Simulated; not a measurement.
# Cohesive energy of some cubic alkali halides

Method: PBE0 (plane waves, PAW). References are measured values corrected to a static lattice.

Values in eV/atom.

| solid | reference | PBE0 | error (eV/atom) |
|---|---|---|---|
| rock-salt KCl | 3.37 | 3.16 | -0.21 |
| rock-salt RbCl | 3.32 | 3.10 | -0.22 |
| rock-salt NaF | 3.97 | 3.73 | -0.24 |
| rock-salt KF | 3.85 | 3.60 | -0.25 |
| CsCl-type CsCl | 3.33 | 3.06 | -0.27 |
| rock-salt LiF | 4.46 | 4.23 | -0.23 |

Over these 6 solids the mean error is -0.24 eV/atom, the mean absolute error 0.24 eV/atom (median 0.23 eV/atom), and the worst case CsCl-type CsCl at -0.27 eV/atom; the value is below the reference in 6 of 6 cases.

All these references are brought to a static lattice.

Spin–orbit coupling is left out, also for the solids with elements from indium on (CsCl-type CsCl); its size isn't shown.

Differences are worked out from the printed values.

Free atoms are spin-polarised, in the lowest state found; at levels without +SOC their spin–orbit coupling is left out. Each level is taken at its own relaxed cell. The program's density-functional and Hartree–Fock values are scalar-relativistic unless marked +SOC, with PAW data made under PBE.

Not in this set, of the alkali halides with a reference value in our tables and a result at some level: 5 for the spin–orbit terms of free Br, In, Sn, Te, I and atoms past barium, a cut that leaves lighter open-shell atoms' terms in the errors; 2 for sources at odds; 2 for another kind of cell or another program. These can be a level's best or worst cases. At least 5 more with a reference value are held back for tests. Solids without a released value at any level aren't counted. Layered and molecular crystals are counted apart.

References as tabulated in Doll and Stoll (1997), arXiv:cond-mat/9707218; Mejia-Rodriguez and Trickey (2018), arXiv:1807.09216; Doll and Stoll (1998), arXiv:cond-mat/9801031. Worked out here from the CRC Handbook's enthalpies at 298 K, with a Debye model for the thermal and zero-point parts: CsCl.
